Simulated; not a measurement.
# Al2 (quintet): trial inputs and their diagnosis

4 inputs are run for Al2 (quintet) as typed; the log has to tell whether the result can be used and what must change.

The runs use an electronic-structure code, Gaussian basis; the settings change from run to run.

15 further runs of the same task are left out: 3 that didn't finish, 12 set aside as unsound or not needed.

## Step 1: What is computed

The geometry is a PBE0/def2-TZVP stationary point (not a proven minimum) of the parent state, kept for this charge and spin.

2 atoms, charge 0, spin multiplicity 5.

Atoms are counted from 1 here; the program's logs count them from 0.

Bond lengths: Al1–Al2 2.479 Å.

As a file:

```xyz
2
Al2
Al    0.0000    0.0000    0.0000
Al    0.0000    0.0000    2.4788
```

## Step 2: Try 1

The input, in.yaml:

```yaml
crystal:
  periodic: [false, false, false]
  atoms:
    - {symbol: Al, position_ang: [0.000000, 0.000000, 0.000000]}
    - {symbol: Al, position_ang: [0.000000, 0.000000, 2.478843]}
basis:
  gaussian: {orbitals: cc-pVDZ, point_charges: [{charge: -0.50, position_ang: [3.403, 0.624, -0.642]}]}
correlation: {method: sc_nevpt2, electrons: valence, active_space: {window: {electrons: 6, orbitals: 6}}}
magnetization: {spin_polarized: true, initial_magnetization: 4}
```

On the command line:

```
$ dft run in.yaml --threads 1 --pin off --events-out ev --progress --plain --max-ram 2393MiB
```

Standard output:

```text
Error: invalid value for `correlation.active_space`: it starts from restricted Hartree–Fock orbitals; set hamiltonian.xc: hf without magnetization.spin_polarized
```

Run time: 0.03 s. Hardware: 1 thread of Arm Neoverse V2, shared host.

What is wrong: The run was refused. An active space is asked on unrestricted orbitals. To mend it, drop spin_polarized: true.

## Step 3: Try 2

The input, in.yaml:

```yaml
crystal:
  periodic: [false, false, false]
  atoms:
    - {symbol: Al, position_ang: [0.000000, 0.000000, 0.000000]}
    - {symbol: Al, position_ang: [0.000000, 0.000000, 2.478843]}
basis:
  gaussian: {orbitals: cc-pVDZ}
magnetization: {spin_polarized: false, initial_magnetization: 5}
correlation: {method: fic_nevpt4_sd, electrons: outside_noble_gas, active_space: {window: {electrons: 4, orbitals: 5}}}
```

The command is unchanged.

Standard output:

```text
Error: a molecule whose nuclei and cores have a total charge of 26 cannot have a net charge of 0 together with 5 unpaired electrons
```

Wall time 0.03 s (1 thread of Arm Neoverse V2, shared host).

Diagnosis: The run was refused. The number of unpaired electrons doesn't fit the electron count. Fix: make charge and initial_magnetization agree.

## Step 4: Try 3

The input, in.yaml:

```yaml
crystal:
  periodic: [false, false, false]
  atoms:
    - {symbol: Al, position_ang: [0.000000, 0.000000, 0.000000]}
    - {symbol: Al, position_ang: [0.000000, 0.000000, 2.478843]}
basis:
  gaussian: {orbitals: cc-pVDZ}
magnetization: {spin_polarized: false, initial_magnetization: 4}
correlation: {method: fic_mrcisd_q, electrons: all, active_space: {window: {electrons: 6, orbitals: 6}, states: [{multiplicity: 5, weights: [1, 1]}], root: 2}}
accuracy: high
```

The command is unchanged.

Standard output:

```text
Error: the active space averages no state 2, counted from zero
```

It took 0.03 s on 1 thread of Arm Neoverse V2, shared host.

**Diagnosis.** The run was refused. The root asked for lies beyond the states averaged. To mend it, average more states or name a lower root.

## Step 5: Try 4

The input, in.yaml:

```yaml
crystal:
  periodic: [false, false, false]
  atoms:
    - {symbol: Al, position_ang: [0.000000, 0.000000, 0.000000]}
    - {symbol: Al, position_ang: [0.000000, 0.000000, 2.478843]}
basis:
  gaussian: {orbitals: cc-pVDZ}
magnetization: {spin_polarized: false, initial_magnetization: 4}
correlation: {method: fic_mrcisd_q, electrons: all, active_space: {window: {electrons: 7, orbitals: 6}}}
```

Launched as before.

Standard output:

```text
Functional definition: HF
  name "HF"
  cite "Fock, Z. Phys. 61, 126 (1930) doi:10.1007/BF01340294"
  parent pbe
  exchange = exact_x
  correlation = 0
364 factors; integrals over basis functions are off by at most 8.1e-4 eV
mean field evaluation 1: about -13162.3719 eV, gradient 5.2e0 eV
mean field evaluation 2: about -13162.4798 eV, gradient 5.4e0 eV
mean field evaluation 4: about -13163.0969 eV, gradient 6.2e-1 eV
mean field evaluation 8: about -13163.1170 eV, gradient 1.8e-1 eV
mean field evaluation 16: about -13163.1182 eV, gradient 2.7e-6 eV
mean field evaluation 32: about -13162.9801 eV, gradient 1.0e0 eV
mean field -13163.11815428 eV, -483.7356698877 hartree, gradient 2.7e-6 eV, S^2 6.000000; 6 other end points of the search recorded, 0 dependent functions left out
reference -13163.11815428 eV, -483.7356698877 hartree; 15, 11 occupied and 21, 25 virtual orbitals, 364 factors
Error: 7 electrons in 6 orbitals form no window around the highest filled level of the reference
```

Wall time 0.27 s (1 thread of Arm Neoverse V2, shared host).

What is wrong: The run stopped with an error. The active window can't be built from these electrons and orbitals. To mend it, choose counts that fit the spin, the electrons and the basis.

## Step 6: Summary

```
try                    level                ended                                                               cause    time
  1      NEVPT2(6,6)/cc-pVDZ              refused                   an active space is asked on unrestricted orbitals  0.03 s
  2  NEVPT4(SD)(4,5)/cc-pVDZ              refused     the number of unpaired electrons doesn't fit the electron count  0.03 s
  3    MRCISD+Q(6,6)/cc-pVDZ              refused                  the root asked for lies beyond the states averaged  0.03 s
  4    MRCISD+Q(7,6)/cc-pVDZ  stopped by an error  the active window can't be built from these electrons and orbitals  0.27 s
```

3 refused, 1 stopped by an error.
